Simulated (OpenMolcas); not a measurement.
**H2O2 (hydrogen peroxide): levels of theory compared**

Wanted: a comparison of 6 runs (UHF/STO-3G, B2PLYP/STO-3G, PBE/STO-3G, SVWN5/STO-3G, UB3LYP/STO-3G, MP2/STO-3G) of H2O2 (hydrogen peroxide). 

Program for the calculation: OpenMolcas 26.06.

2 further runs of the same task are left out: 2 that didn't finish.

**Experimental background.**

Hydrogen peroxide is a twisted chain in which a single O–O bond joins two hydroxyl groups turned out of a common plane. In the gas the O–O bond is 1.4518 ± 0.0006 Å long and the O–H bond 0.962 ± 0.001 Å, with an H–O–O angle of 100.0 ± 0.1° and a dihedral angle of 113.7 ± 0.2° [2]. These are equilibrium parameters, fitted to the rotational constants of HOOH, HOOD and DOOD after coupled-cluster corrections for vibration [2]. They can be compared directly with a computed minimum, though they are not wholly independent of theory.

The measured rotational constants describe the vibrating molecule. For the ground state of HOOH, A, B and C are 301730.35, 26168.41 and 25158.11 MHz, and for DOOD 165084.51, 23328.73 and 22018.50 MHz, all quoted from earlier work [2]. Vibrational averaging places them below the constants of the static equilibrium structure, so a calculation at the minimum should give larger ones.

The two hydroxyl groups can also tunnel through the trans barrier between mirror-image forms, which splits the ground state. In HOOD, studied by submillimetre and far-infrared spectroscopy in a flowing gas of mixed isotopologues at room temperature, the splitting is 173461.54 ± 0.02 MHz [2], or roughly 6 cm⁻¹. The fit includes interaction between the two sublevels and gives each its own constants: A, B and C are 212836.71, 24848.38 and 23397.99 MHz in the lower, and 212665.34, 24812.97 and 23447.92 MHz in the upper, with fit uncertainties below 0.1 MHz [2]. A static calculation has no such splitting; it appears only when the torsional motion is solved on the potential. It also depends strongly on isotope, and in HOOH is roughly twice as large.

The infrared bands belong to H₂O₂ in ices and are doubtful as frequencies of the free molecule. After electron-irradiated water ice had been warmed to 170 K and most of the water had sublimed, the residue showed the asymmetric bend at 1389 cm⁻¹, the symmetric bend at 1454 cm⁻¹ and their combination at 2848 cm⁻¹ [3]. In the crystalline water ice at 12 K the combination band lay at 2851 ± 2 cm⁻¹ and was about 45 cm⁻¹ wide [3]. Hydrogen bonding stiffens the bends, the asymmetric one most, and so puts them well above their gas-phase positions. H₂¹⁸O₂, formed at 10 K in an ice grown from acetylene, ¹⁸O₂ and hydrogen atoms, absorbed at 832 and 1384 cm⁻¹ in reflection–absorption spectra [1]; the lower band is probably the O–O stretch.

Sources

[1] "Formation of complex molecules in translucent clouds: Acetaldehyde, vinyl alcohol, ketene, and ethanol via nonenergetic processing of C2H2 ice" (2020, arXiv:2002.06971)
[2] "Accidental Interaction in the Torsional Spectrum of Singly Deuterated Hydrogen Peroxide HOOD" (2021, arXiv:2105.09186)
[3] "Formation of Hydrogen, Oxygen, and Hydrogen Peroxide in Electron Irradiated Crystalline Water Ice" (2005, arXiv:astro-ph/0511548)

This is context; the session makes no direct comparison.

## (1) The structure to begin with

H2O2: 4 atoms, total charge 0, spin state singlet. As SMILES, `OO`. The O1–O2 distance was set to 2.851 Å, away from the relaxed value. At this shape a bond of the SMILES string is far longer than usual.

Bond lengths: O1–H3 0.965 Å, O2–H4 0.965 Å.

## (2) A single-point energy at UHF/STO-3G (run 1)

job.input reads:

```
&GATEWAY
 BasLib = $CurrDir
 Coord
 4
 angstrom
 O       -1.021897      -1.890593      -0.145699
 O        0.048300       0.728400       0.206900
 H       -0.348697      -2.426493       0.291101
 H        0.252100       0.969800      -0.704900
 Basis = STO-3G
 Group = NoSym

&SEWARD

&SCF
 UHF
 Thresholds = 1e-10 1e-07 1e-07 1e-05
 Scramble = 0.25
 PrOrbitals = 1 1
```

The basis set STO-3G is read from a file made from the Basis Set Exchange's data (not shown).

Run with:

```
$ export MOLCAS_MEM=1860
$ pymolcas job.input > job.log
```

What it wrote:

```text
--- Start Module: gateway ---
[...]
--- Stop Module: gateway /rc=_RC_ALL_IS_WELL_ ---
--- Start Module: seward ---
[...]
      Basis functions           12
--- Stop Module: seward /rc=_RC_ALL_IS_WELL_ ---
--- Start Module: scf ---
[...]
       Convergence after  53 Iterations
[...]
::    Total SCF energy                               -148.7251898231
[...]
      Total spin, S                                     0.6205707501
[...]
      Total electronic charge=   18.000000
      Total            charge=   -0.000000
[...]
      Dipole Moment (debye):
      Origin of the operator (angstrom)=   -0.4608   -0.5898    0.0165
                   X=  1.1729E+00               Y= -3.9385E-01               Z= -6.3524E-01           Total=  1.3908E+00
      Quadrupole Moment (debye*angstrom):
[...]
--- Stop Module: scf /rc=_RC_ALL_IS_WELL_ ---
[...]
```

Wall time 2.5 s (1 thread of Arm Neoverse V1, shared host); peak memory 0.37 GiB.

## (3) A single-point energy at B2PLYP/STO-3G (run 2)

job.input: that of step 2 with these lines changed.

```diff
@@ -1 +1,3 @@
+>>> EXPORT MOLCAS_PRINT=2
+
 &GATEWAY
@@ -13,7 +15,12 @@
 &SEWARD
+ GridInput
+ Grid=UltraFine
+ End of Grid
 
 &SCF
- UHF
+ KSDFT = B2PLYP_SCF
  Thresholds = 1e-10 1e-07 1e-07 1e-05
- Scramble = 0.25
  PrOrbitals = 1 1
+
+&MBPT2
+ Frozen = 2
```

The basis set STO-3G is read from a file made from the Basis Set Exchange's data (not shown).

Run with:

```
$ export MOLCAS_MEM=1860
$ pymolcas job.input > job.log
```

What it wrote:

```text
--- Start Module: gateway ---
[...]
--- Stop Module: gateway /rc=_RC_ALL_IS_WELL_ ---
[...]
      Basis functions           12
[...]
--- Start Module: scf ---
[...]
       Convergence after  21 Iterations
[...]
::    Total KS-DFT energy                            -148.9365655021
[...]
      Total spin, S                                     0.0000000000
[...]
      Total electronic charge=   18.000000
      Total            charge=   -0.000000
[...]
      Dipole Moment (debye):
      Origin of the operator (angstrom)=   -0.4608   -0.5898    0.0165
                   X=  1.1573E+00               Y= -3.8859E-01               Z= -6.2679E-01           Total=  1.3723E+00
      Quadrupole Moment (debye*angstrom):
[...]
--- Stop Module: scf /rc=_RC_ALL_IS_WELL_ ---
[...]
--- Start Module: mbpt2 ---
[...]
 ###    WARNING: MP2 implementation intended for RHF references only         ###
 ###############################################################################
MBPT2 WARNING: Reference function according to RunFile:KS-DFT
I'll assume you know what you're doing and continue
WARNING!
Default frozen orbitals as non valence orbitals is overwritten by user input.
Default values:   2
[...]
       Reference weight ( Cref**2 )         =        0.32975
::    Total MBPT2 energy                             -149.5162470486
[...]
      Total MBPT2 calculations                           0.04      0.03
--- Stop Module: mbpt2 /rc=_RC_ALL_IS_WELL_ ---
[...]
```

Run time: 5.1 s. Hardware: 1 thread of Arm Neoverse V1, shared host; peak memory 0.37 GiB.

Runs 3 to 5 aren't shown in full; the table further down has their settings and results.

## (4) A single-point energy at MP2/STO-3G (run 6)

job.inp reads:

```
>>> EXPORT MOLCAS_PRINT=2

&GATEWAY
  BasLib=$CurrDir
  Coord
  4
  angstrom
  O       -1.021897      -1.890593      -0.145699
  O        0.048300       0.728400       0.206900
  H       -0.348697      -2.426493       0.291101
  H        0.252100       0.969800      -0.704900
  Basis=STO-3G
  Group=NoSym

&SEWARD

&SCF
  Thresholds=1e-10 1e-07 1e-07 1e-05
  PrOrbitals=1 1

&MBPT2
  Frozen=2
```

The basis set STO-3G is read from a file made from the Basis Set Exchange's data (not shown).

Run with:

```
$ export MOLCAS_MEM=1860
$ pymolcas job.inp > job.log
```

What it wrote:

```text
--- Start Module: gateway ---
[...]
--- Stop Module: gateway /rc=_RC_ALL_IS_WELL_ ---
[...]
      Basis functions           12
[...]
--- Start Module: scf ---
[...]
       Convergence after  27 Iterations
[...]
::    Total SCF energy                               -148.4006672343
[...]
      Total spin, S                                     0.0000000000
[...]
      Total electronic charge=   18.000000
      Total            charge=   -0.000000
[...]
      Dipole Moment (debye):
      Origin of the operator (angstrom)=   -0.4608   -0.5898    0.0165
                   X=  1.1888E+00               Y= -3.9917E-01               Z= -6.4387E-01           Total=  1.4097E+00
      Quadrupole Moment (debye*angstrom):
[...]
--- Stop Module: scf /rc=_RC_ALL_IS_WELL_ ---
--- Start Module: mbpt2 ---
[...]
WARNING!
Default frozen orbitals as non valence orbitals is overwritten by user input.
Default values:   2
[...]
       Reference weight ( Cref**2 )         =        0.59759
::    Total MBPT2 energy                             -148.7492637667
[...]
      Total MBPT2 calculations                           0.03      0.04
--- Stop Module: mbpt2 /rc=_RC_ALL_IS_WELL_ ---
[...]
```

Run time: 1.8 s. Hardware: 1 thread of Arm Neoverse V1, shared host; peak memory 0.37 GiB.

## (5) The series

```
run          level  scramble  frozen core orbitals  energy (Eh)  dipole moment (D) of the reference  HOMO energy (eV)  LUMO energy (eV)  wall time
  1     UHF/STO-3G      0.25                     –  -148.725190                                1.39            -10.19              9.90      2.5 s
  2  B2PLYP/STO-3G         –                     2  -149.093080                                1.37             -4.60             -1.27      5.1 s
  3     PBE/STO-3G         –                     –  -149.088957                                1.28             -2.09             -2.06       13 s
  4   SVWN5/STO-3G         –                     –  -148.107688                                1.34             -1.89             -1.87      9.9 s
  5  UB3LYP/STO-3G      0.25                     –  -149.316263                                1.32             -3.73              0.75       12 s
  6     MP2/STO-3G         –                     2  -148.749264                                1.41             -5.14              0.73      1.8 s
```

## (6) Outcome

| quantity | value |
| --- | --- |
| run 6: total energy | -148.74926 Eh |
| run 6: dipole moment (mean-field density) | 1.41 D |
| run 6: HOMO energy (Hartree–Fock orbitals) | -5.14 eV |
| run 6: LUMO energy (Hartree–Fock orbitals) | 0.73 eV |
| run 6: HOMO–LUMO gap (Hartree–Fock orbitals) | 5.86 eV |
| run 6: correlation energy (2 core orbitals frozen) | -348.6 mEh |

What this shows: Over runs 1, 2, 3, 4, 5 the dipole moment (its size) runs from 1.28 D (PBE/STO-3G) to 1.39 D (UHF/STO-3G). Over runs 1, 2, 3, 4, 5 the HOMO–LUMO gap runs from 0.02 eV (PBE/STO-3G) to 20.09 eV (UHF/STO-3G). For B2PLYP the log adds the whole second-order term; the table takes 0.27 of it, as the functional is defined. Totals of different functionals can't be ranked against each other. In runs 1, 2, 3, 4, 5, 6 the basis is minimal, so the values are rough. In runs 2, 3, 4, 6 a closed-shell determinant meets a far-stretched bond, which it describes badly. Spin contamination of the reference: run 1 ⟨S²⟩ = 1.01, run 5 ⟨S²⟩ = 1.00. Where it is this large, the reference is a mixture of spin states, and values that rest on it are in doubt. All runs together took 44 s, the longest 13 s.
